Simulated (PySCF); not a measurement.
Computed and published core binding energies of `C#N`

The experiment to reproduce (core binding energies): C 1s of C1 293.40 eV [2]; C 1s of C1 293.40 eV [4]; C 1s of C1 293.50 eV [6]; C 1s of C1 293.50 eV [7]; N 1s of N2 (atom 2) 406.78 eV [2]; N 1s of N2 406.78 eV [4]; N 1s of N2 406.80 eV [6]; N 1s of N2 406.80 eV [7]; N 1s of N2 406.80 eV [9]. Sources and the comparison follow the method.

Compound: HCN.
SMILES with atom numbers: `[CH:1]#[N:2]`

Level of theory: delta-SCF UKS SCAN, pcX-3 on the ionised atom, pcseg-2 elsewhere, spin-free X2C in PySCF. Each binding energy is the total energy of the core-ionised species, with the hole localised on one atom, minus that of the ground state; both are solved self-consistently, so orbital relaxation is included.

```tsv
atom	environment	level	this calculation (eV)	reference (eV)	difference (eV)	source
C1	cyano carbon	C 1s	293.38	293.30	+0.08	[1]
C1	cyano carbon	C 1s	293.38	293.40	-0.02	[2]
C1	cyano carbon	C 1s	293.38	293.40	-0.02	[3]
C1	cyano carbon	C 1s	293.38	293.40	-0.02	[4]
C1	cyano carbon	C 1s	293.38	293.47	-0.09	[5]
C1	cyano carbon	C 1s	293.38	293.50	-0.12	[6]
C1	cyano carbon	C 1s	293.38	293.50	-0.12	[7]
C1	cyano carbon	C 1s	293.38	294.80	-1.42	[8]
N2	cyano nitrogen	N 1s	406.63	406.66	-0.03	[1]
N2	cyano nitrogen	N 1s	406.63	406.77	-0.14	[3]
N2	cyano nitrogen	N 1s	406.63	406.78	-0.15	[2]
N2	cyano nitrogen	N 1s	406.63	406.78	-0.15	[4]
N2	cyano nitrogen	N 1s	406.63	406.80	-0.17	[6]
N2	cyano nitrogen	N 1s	406.63	406.80	-0.17	[7]
N2	cyano nitrogen	N 1s	406.63	406.80	-0.17	[9]
N2	cyano nitrogen	N 1s	406.63	406.86	-0.23	[5]
N2	cyano nitrogen	N 1s	406.63	408.45	-1.82	[8]
```

[1] computed, CVS-FCI/ACVQZ, gas; Reference energies for non-relativistic core ionization potentials, arXiv:2604.05920 Note: vertical, non-relativistic; basis ACVQZ (aug-cc-pCVXZ family as the paper defines it).
[2] measured, gas; Chong, Molecules 2021, 26, 1947 (electron spectra of vapor-phase indole and four azaindoles)
[3] computed, CVS-FCI/ACVTZ, gas; Reference energies for non-relativistic core ionization potentials, arXiv:2604.05920 Note: vertical, non-relativistic; basis ACVTZ (aug-cc-pCVXZ family as the paper defines it).
[4] measured, gas; Zheng, Zhang, Jin, Southworth, Cheng, Phys. Chem. Chem. Phys. 2022, 24, 13587
[5] computed, CVS-ΔCCSD(T)+ΔCVS, SFX2C-1e, CBS(cc-pCVXZ, X=T,Q,5), gas; Zheng, Zhang, Jin, Southworth, Cheng, Phys. Chem. Chem. Phys. 2022, 24, 13587
[6] measured, gas; Arias-Martinez, Cunha, Oosterbaan, Lee, Head-Gordon, Phys. Chem. Chem. Phys. 2022, 24, 20728 (arXiv:2204.13056)
[7] measured, gas; CORE65 (Golze, Keller, Rinke, J. Phys. Chem. Lett. 2020, 11, 1840), as tabulated in Jana, Herbert, J. Chem. Phys. 2023, 158, 094111, SI
[8] computed, CVS-FCI/ACVDZ, gas; Reference energies for non-relativistic core ionization potentials, arXiv:2604.05920 Note: vertical, non-relativistic; basis ACVDZ (aug-cc-pCVXZ family as the paper defines it).
[9] measured, gas; Reference energies for non-relativistic core ionization potentials, arXiv:2604.05920

**Question.** How far is it from the measured entries?

**Answer.** Over the 4 different measured values (2 distinct lines) the mean signed difference is -0.11 eV, the mean unsigned one 0.11 eV and the largest 0.17 eV; the computed references in the table aren't counted. The calculation is vertical and has no vibrational structure, and measured positions depend on the energy calibration.

Isolated species at its PBE0-D3(BJ)/def2-TZVP geometry, gas phase.

The run took 2.6 s of wall time on an Intel Xeon 6975P-C with one thread, no GPU, shared host with 192 logical CPUs at a one-minute load of 76, and the process peaked at 0.38 GiB of memory.
